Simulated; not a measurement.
**Cohesive energy of some cubic alkali halides**

Method: HSE06 (PAW). References are measured values corrected to a static lattice.

Values in eV/atom.

```tsv
solid	reference	HSE06	error (eV/atom)
rock-salt NaCl	3.34	3.12	-0.22
rock-salt KCl	3.37	3.16	-0.21
rock-salt LiF	4.46	4.23	-0.23
rock-salt LiCl	3.59	3.38	-0.21
rock-salt KF	3.85	3.60	-0.25
CsCl-type CsCl	3.33	3.05	-0.28
rock-salt NaF	3.97	3.73	-0.24
rock-salt RbCl	3.32	3.10	-0.22
```

Over these 8 solids the mean error is -0.23 eV/atom, the mean absolute error 0.23 eV/atom (median 0.22 eV/atom), and the worst case CsCl-type CsCl at -0.28 eV/atom; the value is too low in 8 of 8 cases.

All these references are brought to a static lattice.

Spin–orbit coupling is left out, also for the solids with elements from indium on (CsCl-type CsCl); its size isn't shown.

Differences are worked out from the printed values.

Free atoms are spin-polarised, in the lowest state found; at levels without +SOC their spin–orbit coupling is left out. Each level is taken at its own relaxed cell. The program's density-functional and Hartree–Fock values are scalar-relativistic unless marked +SOC, with PAW data made under PBE.

Not in this set, of the alkali halides with a reference value in our tables and a result at some level: 5 for the spin–orbit terms of free Br, In, Sn, Te, I and atoms past barium, a cut that leaves lighter open-shell atoms' terms in the errors; 2 for sources at odds. These can be a level's best or worst cases. At least 5 more with a reference value are held back for tests. Solids without a released value at any level aren't counted. Layered and molecular crystals are counted apart.

References as tabulated in Mejia-Rodriguez and Trickey (2018), arXiv:1807.09216; Doll and Stoll (1997), arXiv:cond-mat/9707218; Doll and Stoll (1998), arXiv:cond-mat/9801031. Worked out here from the CRC Handbook's enthalpies at 298 K, with a Debye model for the thermal and zero-point parts: CsCl.
